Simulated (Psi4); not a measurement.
# A workflow on CH2Cl2 (dichloromethane), part 2 of 2

Psi4 1.11. The steps go on from the part before.

### Step 4. What came out

This closing draws on all 2 parts.

```
                                                                     quantity             value
                                  run 1, BP86/6-31G*: total energy at the end     -959.75369 Eh
                                            run 1, BP86/6-31G*: dipole moment            1.82 D
                                              run 1, BP86/6-31G*: HOMO energy          -7.35 eV
                                              run 1, BP86/6-31G*: LUMO energy          -1.46 eV
                                            run 1, BP86/6-31G*: HOMO–LUMO gap           5.89 eV
                               run 2, BP86/6-31G*: lowest harmonic wavenumber          276 cm⁻¹
                              run 2, BP86/6-31G*: highest harmonic wavenumber         3133 cm⁻¹
                                        run 2, BP86/6-31G*: zero-point energy       75.4 kJ/mol
run 2, BP86/6-31G*: ideal-gas entropy at 298.15 K (symmetry number 2 as used)  64.7 cal/(mol K)
```

**Reading.** The optimisation (run 1, BP86/6-31G*) took 6 steps and changed the energy by -0.057 eV. All 9 modes (run 2, BP86/6-31G*) are real, so the shape is a minimum at this level. Experiment gives 1.60 D for the dipole moment (NIST CCCBDB), so the computed value is 0.22 D (14 %) too high.

Of two timed runs behind this (inputs of 5 atoms), the shorter took 15 s of wall time and the longer 67 s, on one thread of Intel Xeon Platinum 8488C (Sapphire Rapids). Launch command of the longer: `psi4 -i calc.in -o calc.out -n 1`. The hosts were shared, so the times are rough.
